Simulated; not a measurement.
# CH2NaO+ (SMILES [CH2+][O][Na]): energies and forces away from the minimum

How good are functionals off equilibrium? 4 randomly displaced structures are computed with CCSD(T) and cheaper methods.

Method: single points with forces in def2-TZVPP; program: unnamed code, Gaussian basis.

Levels: PBE-D4, r2SCAN-D4, PBE0-D4, wB97M-V, Hartree-Fock, MP2, CCSD, CCSD(T). Each coordinate is moved by a Gaussian draw of the width named (0.7 of it for atoms other than hydrogen): 0.02, 0.04, 0.02, 0.04 Å.

Correlated methods freeze the cores. The outer core shell of Li, Na, Mg and K is correlated.

6 further runs of the same task are left out: 6 set aside as unsound or not needed.

### Step 1. Starting geometry

SMILES `[CH2+][O][Na]`, 5 atoms, charge 1, spin multiplicity 1.

Atoms are counted from 1 here; the program's logs count them from 0.

Bond lengths: C1–O2 1.208 Å, C1–H4 1.099 Å, C1–H5 1.100 Å, O2–Na3 2.008 Å. Angles: O2–C1–H4 121.5°, O2–C1–H5 121.6°, H4–C1–H5 117.0°, C1–O2–Na3 179.6°.

Geometry (Å):

```xyz
5
CH2NaO
C    -0.5805    0.1671   -0.2526
O     0.4888   -0.1393    0.2175
Na    2.2714   -0.6540    0.9862
H    -0.8256    1.2124   -0.4889
H    -1.3541   -0.5861   -0.4622
```

### Step 2. Relaxation at PBE0-D4

The input, relax/in.yaml:

```yaml
crystal:
  periodic: [false, false, false]
  atoms:
    - {symbol: C, position_ang: [-0.580450, 0.167060, -0.252650]}
    - {symbol: O, position_ang: [0.488820, -0.139340, 0.217470]}
    - {symbol: Na, position_ang: [2.271420, -0.654040, 0.986190]}
    - {symbol: H, position_ang: [-0.825650, 1.212400, -0.488850]}
    - {symbol: H, position_ang: [-1.354140, -0.586090, -0.462160]}
basis:
  gaussian: {orbitals: def2-TZVP}
total_charge: 1
hamiltonian: {xc: pbe0, dispersion: d4}
relax: {f_tol: 0.005, max_steps: 200}
```

The command line of these runs was not kept.

The program printed:

```text
Functional definition: PBE0
  name "PBE0"
  cite "Adamo & Barone, J. Chem. Phys. 110, 6158 (1999) doi:10.1063/1.478522"
  cite "Perdew, Burke & Ernzerhof, Phys. Rev. Lett. 77, 3865 (1996) doi:10.1103/PhysRevLett.77.3865"
  parent pbe
  parameter a = 0.25
  parameter kappa = 0.804
  parameter beta = 0.06672455060314922
  exchange = (1 - a)*pbe_x(kappa = kappa, mu = beta*pi^2/3) + a*exact_x
  correlation = pbe_c(beta = beta)
705 factors; their error is unknown
mean field evaluation 1: about -7508.8343 eV, gradient 9.0e1 eV
mean field evaluation 2: about -7430.9740 eV, gradient 1.6e2 eV
mean field evaluation 4: about -7521.6717 eV, gradient 1.6e1 eV
mean field evaluation 8: about -7522.2772 eV, gradient 3.2e-1 eV
mean field -7522.27736571 eV, -276.4385944070 hartree, gradient 1.8e-5 eV, S^2 0.000000; 0 other end points of the search recorded, 0 dependent functions left out
the calculation of the forces begins
reference -7522.27739697 eV, -276.4385955559 hartree; 13, 13 occupied and 93, 93 virtual orbitals, 705 factors
relax step   1: F+E_penalty+E_count = -7522.31289165 eV  Δ(F+E_penalty+E_count) = +0.000e0 eV  max|allowed force component| = 8.376e-1 eV/Å  Δτ_max = 0.0000 Å  (25 SCF iters, accepted)
these checks for a lower state are left out or cut short: starts, cluster_reference, orbital_swaps, neighbouring_geometries, increment
705 factors; their error is unknown
mean field evaluation 16: about -7522.2815 eV, gradient 1.1e0 eV
mean field -7522.31201842 eV, -276.4398678708 hartree, gradient 3.8e-6 eV, S^2 0.000000; 0 other end points of the search recorded, 0 dependent functions left out
the calculation of the forces begins
reference -7522.31205003 eV, -276.4398690324 hartree; 13, 13 occupied and 93, 93 virtual orbitals, 705 factors
relax step   2: F+E_penalty+E_count = -7522.34771179 eV  Δ(F+E_penalty+E_count) = -3.482e-2 eV  max|allowed force component| = 5.374e-1 eV/Å  Δτ_max = 0.0376 Å  (31 SCF iters, accepted)
these checks for a lower state are left out or cut short: starts, cluster_reference, orbital_swaps, neighbouring_geometries, increment
705 factors; their error is unknown
mean field -7522.26434964 eV, -276.4381160755 hartree, gradient 3.8e-6 eV, S^2 0.000000; 0 other end points of the search recorded, 0 dependent functions left out
the calculation of the forces begins
reference -7522.26438134 eV, -276.4381172402 hartree; 13, 13 occupied and 93, 93 virtual orbitals, 705 factors
relax step   3: F+E_penalty+E_count = -7522.30038271 eV  Δ(F+E_penalty+E_count) = +4.733e-2 eV  max|allowed force component| = 3.581e0 eV/Å  Δτ_max = 0.0780 Å  (31 SCF iters, rejected (line search))
these checks for a lower state are left out or cut short: starts, cluster_reference, orbital_swaps, neighbouring_geometries, increment
705 factors; their error is unknown
mean field evaluation 32: about -7522.3340 eV, gradient 3.1e-1 eV
mean field -7522.33412724 eV, -276.4406803549 hartree, gradient 3.9e-6 eV, S^2 0.000000; 0 other end points of the search recorded, 0 dependent functions left out
the calculation of the forces begins
reference -7522.33415919 eV, -276.4406815289 hartree; 13, 13 occupied and 93, 93 virtual orbitals, 705 factors
relax step   4: F+E_penalty+E_count = -7522.36997288 eV  Δ(F+E_penalty+E_count) = -2.226e-2 eV  max|allowed force component| = 2.486e-1 eV/Å  Δτ_max = 0.0389 Å  (30 SCF iters, accepted)
these checks for a lower state are left out or cut short: starts, cluster_reference, orbital_swaps, neighbouring_geometries, increment
705 factors; their error is unknown
mean field -7522.34347412 eV, -276.4410238464 hartree, gradient 3.8e-6 eV, S^2 0.000000; 0 other end points of the search recorded, 0 dependent functions left out
the calculation of the forces begins
reference -7522.34350651 eV, -276.4410250367 hartree; 13, 13 occupied and 93, 93 virtual orbitals, 705 factors
relax step   5: F+E_penalty+E_count = -7522.37947821 eV  Δ(F+E_penalty+E_count) = -9.505e-3 eV  max|allowed force component| = 1.872e-2 eV/Å  Δτ_max = 0.0454 Å  (30 SCF iters, accepted)
these checks for a lower state are left out or cut short: starts, cluster_reference, orbital_swaps, neighbouring_geometries, increment
705 factors; their error is unknown
mean field -7522.34352252 eV, -276.4410256251 hartree, gradient 3.8e-6 eV, S^2 0.000000; 0 other end points of the search recorded, 0 dependent functions left out
the calculation of the forces begins
reference -7522.34355496 eV, -276.4410268171 hartree; 13, 13 occupied and 93, 93 virtual orbitals, 705 factors
relax step   6: F+E_penalty+E_count = -7522.37954146 eV  Δ(F+E_penalty+E_count) = -6.325e-5 eV  max|allowed force component| = 1.123e-2 eV/Å  Δτ_max = 0.0044 Å  (31 SCF iters, accepted)
these checks for a lower state are left out or cut short: starts, cluster_reference, orbital_swaps, neighbouring_geometries, increment
705 factors; their error is unknown
mean field -7522.34353266 eV, -276.4410259977 hartree, gradient 3.8e-6 eV, S^2 0.000000; 0 other end points of the search recorded, 0 dependent functions left out
the calculation of the forces begins
reference -7522.34356509 eV, -276.4410271895 hartree; 13, 13 occupied and 93, 93 virtual orbitals, 705 factors
relax step   7: F+E_penalty+E_count = -7522.37955108 eV  Δ(F+E_penalty+E_count) = -9.613e-6 eV  max|allowed force component| = 5.289e-4 eV/Å  Δτ_max = 0.0014 Å  (31 SCF iters, accepted)
705 factors; their error is unknown
mean field evaluation 64: about -7522.3435 eV, gradient 3.8e-6 eV
mean field -7522.34353266 eV, -276.4410259977 hartree, gradient 3.8e-6 eV, S^2 0.000000; 1 other end points of the search recorded, 0 dependent functions left out
the calculation of the forces begins
reference -7522.34356509 eV, -276.4410271895 hartree; 13, 13 occupied and 93, 93 virtual orbitals, 705 factors
Total energy: -7522.37958351 eV, -276.4423508420 hartree
Atom 0 at    -0.611602     0.175999    -0.265945 Å, force    -0.000160     0.000038    -0.000191 eV/Å
Atom 1 at     0.459939    -0.131931     0.200084 Å, force     0.000529    -0.000309     0.000185 eV/Å
Atom 2 at     2.383085    -0.685810     1.036268 Å, force    -0.000020     0.000081     0.000029 eV/Å
Atom 3 at    -0.850051     1.224970    -0.498629 Å, force    -0.000137     0.000204    -0.000010 eV/Å
Atom 4 at    -1.381370    -0.583237    -0.471777 Å, force    -0.000212    -0.000014    -0.000012 eV/Å
Dipole moment:     0.712949    -0.205493     0.309956 e Å
```

Run time: 11 s. Hardware: 2 threads, shared host; peak memory 0.16 GiB.

Along the way: (the energy doesn't fall at every step)

```
step  energy from step 1 (eV)  largest force component (eV/Å)
   1                   0.0000                          0.8376
   2                  -0.0348                          0.5374
   3                   0.0125                          3.5810
   4                  -0.0571                          0.2486
   5                  -0.0666                          0.0187
   6                  -0.0666                          0.0112
   7                  -0.0667                          0.0005
```

Close pairs (by a distance rule), those that changed most:

```
  bond  before (Å)  after (Å)  change (Å)
O2–Na3       2.008      2.169      +0.161
 C1–H4       1.099      1.101      +0.001
 C1–O2       1.208      1.208      +0.001
 C1–H5       1.100      1.101      +0.001
```

### Step 3. Reference energies at the minimum

The input, min-pbe-tzvpp/in.yaml:

```yaml
crystal:
  periodic: [false, false, false]
  atoms:
    - {symbol: C, position_ang: [-0.611602, 0.175999, -0.265945]}
    - {symbol: O, position_ang: [0.459939, -0.131931, 0.200084]}
    - {symbol: Na, position_ang: [2.383085, -0.685810, 1.036268]}
    - {symbol: H, position_ang: [-0.850051, 1.224970, -0.498629]}
    - {symbol: H, position_ang: [-1.381370, -0.583237, -0.471777]}
basis:
  gaussian: {orbitals: def2-TZVPP}
total_charge: 1
hamiltonian: {xc: pbe, dispersion: d4}
```

min-r2scan-tzvpp/in.yaml, as changes to min-pbe-tzvpp/in.yaml:

```diff
-hamiltonian: {xc: pbe, dispersion: d4}
+hamiltonian: {xc: r2scan, dispersion: d4}
```

min-pbe0-tzvpp/in.yaml:

```diff
-hamiltonian: {xc: pbe, dispersion: d4}
+hamiltonian: {xc: pbe0, dispersion: d4}
```

min-b3lyp-tzvpp/in.yaml:

```diff
-hamiltonian: {xc: pbe, dispersion: d4}
+hamiltonian: {xc: {name: B3LYP}, dispersion: d4}
```

min-wb97mv-tzvpp/in.yaml:

```diff
-hamiltonian: {xc: pbe, dispersion: d4}
+hamiltonian: {xc: {name: wB97M-V}}
```

min-ccsdt-tzvpp/in.yaml:

```diff
-hamiltonian: {xc: pbe, dispersion: d4}
+correlation: {method: ccsd_t}
```

min-pbe-tzvpp printed, shortened:

```text
Functional definition: PBE
  name "PBE"
[... 4 set-up lines as earlier in the session ...]
  exchange = pbe_x(kappa = kappa, mu = beta*pi^2/3)
[... 1 set-up line as earlier in the session ...]
726 factors; their error is unknown
mean field evaluation 1: about -7504.4805 eV, gradient 1.0e2 eV
mean field evaluation 2: about -7387.4747 eV, gradient 1.9e2 eV
mean field evaluation 4: about -7519.0762 eV, gradient 3.7e1 eV
mean field evaluation 8: about -7521.8844 eV, gradient 1.5e-1 eV
mean field evaluation 16: about -7521.8692 eV, gradient 9.5e-6 eV
mean field -7521.86920265 eV, -276.4235946913 hartree, gradient 9.4e-6 eV, S^2 0.000000; 0 other end points of the search recorded, 0 dependent functions left out
reference -7521.86925165 eV, -276.4235964919 hartree; 13, 13 occupied and 109, 109 virtual orbitals, 726 factors
Total energy: -7521.91239431 eV, -276.4251819556 hartree
```

min-r2scan-tzvpp printed:

```text
Functional definition: r2SCAN
  name "r2SCAN"
  cite "Furness, Kaplan, Ning, Perdew & Sun, J. Phys. Chem. Lett. 11, 8208 (2020) doi:10.1021/acs.jpclett.0c02405"
  cite "Furness, Kaplan, Ning, Perdew & Sun, J. Phys. Chem. Lett. 11, 9248 (2020) doi:10.1021/acs.jpclett.0c03077"
  parent r2scan
  parameter k0 = 0.174
  parameter k1 = 0.065
  parameter a1 = 4.9479
  exchange = r2scan_x(k0 = k0, k1 = k1, a1 = a1)
  correlation = r2scan_c
726 factors; their error is unknown
mean field evaluation 1: about -7511.2141 eV, gradient 9.4e1 eV
mean field evaluation 2: about -7416.8050 eV, gradient 1.7e2 eV
mean field evaluation 4: about -7525.0414 eV, gradient 2.3e1 eV
mean field evaluation 8: about -7526.2046 eV, gradient 1.8e-1 eV
mean field evaluation 16: about -7526.1886 eV, gradient 1.5e-5 eV
mean field -7526.18857949 eV, -276.5823288624 hartree, gradient 1.5e-5 eV, S^2 0.000000; 0 other end points of the search recorded, 0 dependent functions left out
reference -7526.18859462 eV, -276.5823294185 hartree; 13, 13 occupied and 109, 109 virtual orbitals, 726 factors
Total energy: -7526.19835617 eV, -276.5826881488 hartree
```

min-pbe0-tzvpp printed, shortened:

```text
[... 10 set-up lines as earlier in the session ...]
735 factors; their error is unknown
mean field evaluation 1: about -7509.0758 eV, gradient 8.9e1 eV
mean field evaluation 2: about -7430.6844 eV, gradient 1.6e2 eV
mean field evaluation 4: about -7521.7351 eV, gradient 1.6e1 eV
mean field evaluation 8: about -7522.3609 eV, gradient 3.5e-1 eV
mean field -7522.36108181 eV, -276.4416709172 hartree, gradient 1.1e-5 eV, S^2 0.000000; 0 other end points of the search recorded, 0 dependent functions left out
reference -7522.36111424 eV, -276.4416721088 hartree; 13, 13 occupied and 109, 109 virtual orbitals, 735 factors
Total energy: -7522.39713266 eV, -276.4429957612 hartree
```

Log of min-b3lyp-tzvpp:

```text
Functional definition: B3LYP
  name "B3LYP"
  cite "Stephens, Devlin, Chabalowski & Frisch, J. Phys. Chem. 98, 11623 (1994) doi:10.1021/j100096a001"
  cite "Becke, Phys. Rev. A 38, 3098 (1988) doi:10.1103/PhysRevA.38.3098"
  cite "Lee, Yang & Parr, Phys. Rev. B 37, 785 (1988) doi:10.1103/PhysRevB.37.785"
  cite "Vosko, Wilk & Nusair, Can. J. Phys. 58, 1200 (1980) doi:10.1139/p80-159"
  parameter a0 = 0.2
  parameter ax = 0.72
  parameter ac = 0.81
  exchange = (1 - a0 - ax)*slater_x + ax*b88_x + a0*exact_x
  correlation = (1 - ac)*vwn_rpa_c + ac*lyp_c
726 factors; their error is unknown
mean field evaluation 1: about -7514.1761 eV, gradient 9.4e1 eV
mean field evaluation 2: about -7425.3741 eV, gradient 1.7e2 eV
mean field evaluation 4: about -7528.2215 eV, gradient 2.0e1 eV
mean field evaluation 8: about -7529.0979 eV, gradient 3.6e-1 eV
mean field -7529.09800777 eV, -276.6892483796 hartree, gradient 5.2e-5 eV, S^2 0.000000; 0 other end points of the search recorded, 0 dependent functions left out
reference -7529.09823741 eV, -276.6892568188 hartree; 13, 13 occupied and 109, 109 virtual orbitals, 726 factors
Total energy: -7529.16870963 eV, -276.6918466251 hartree
```

min-wb97mv-tzvpp printed, shortened:

```text
Functional definition: wB97M-V
  name "wB97M-V"
  cite "Mardirossian & Head-Gordon, J. Chem. Phys. 144, 214110 (2016) doi:10.1063/1.4952647"
  cite "Becke, J. Chem. Phys. 107, 8554 (1997) doi:10.1063/1.475007"
  cite "Vydrov & Van Voorhis, J. Chem. Phys. 133, 244103 (2010) doi:10.1063/1.3521275"
  # Of w^i u^j: cxij and so on, Table III.
[...]
  gx(w, u) = 1 - cx + cx01*u + cx10*w
  gss(w, u) = css00 + css04*u^4 + css10*w + css20*w^2 + css43*w^4*u^3
  gos(w, u) = cos00 + cos10*w + (cos20 + cos21*u)*w^2 + (cos60 + cos61*u)*w^6
[...]
      + integral(e_c_pw_mod_opposite_spin*gos(b97_w_opposite, b97_u_opposite)) + vv10(b, c)
726 factors; their error is unknown
233 factors; integrals over basis functions are off by at most 3.0e-5 eV
[...]
mean field -7527.19059325 eV, -276.6191521891 hartree, gradient 3.3e-5 eV, S^2 0.000000; 0 other end points of the search recorded, 0 dependent functions left out
reference -7527.19064990 eV, -276.6191542708 hartree; 13, 13 occupied and 109, 109 virtual orbitals, 726 factors
Total energy: -7527.19064990 eV, -276.6191542708 hartree
```

Output in min-ccsdt-tzvpp, shortened:

```text
Functional definition: HF
  name "HF"
  cite "Fock, Z. Phys. 61, 126 (1930) doi:10.1007/BF01340294"
[... 1 set-up line as earlier in the session ...]
[...]
835 factors; integrals over basis functions are off by at most 9.1e-4 eV
[...]
mean field -7500.32258995 eV, -275.6317712796 hartree, gradient 2.6e-6 eV, S^2 0.000000; 0 other end points of the search recorded, 0 dependent functions left out
3 core orbitals not correlated: weight in the atoms' cores, before any rotation towards them, 1.000 or more for the frozen orbitals, at most 0.000 for the correlated occupied ones
reference -7500.32258995 eV, -275.6317712796 hartree; 10, 10 occupied and 109, 109 virtual orbitals, 835 factors
second order -14.91398282 eV of doubles, -0.00000000 eV of singles
cycle   1  -14.95440764 eV  change   -4.0e-2 eV  update   8.5e-2
[...]
cycle   9  -15.36144369 eV  change    1.5e-6 eV  update   1.3e-5
perturbative correction -0.47803052 eV, -0.0175672975 hartree
Total energy: -7516.16206416 eV, -276.2138612203 hartree
```

Wall times: 0.95 s (min-pbe-tzvpp), 2.2 s (min-r2scan-tzvpp), 1.1 s (min-pbe0-tzvpp), 1.2 s (min-b3lyp-tzvpp), 4.5 s (min-wb97mv-tzvpp), 8.5 s (min-ccsdt-tzvpp) on 2 threads, shared host; peak memory 0.61 GiB.

[end of part 1 of 2]
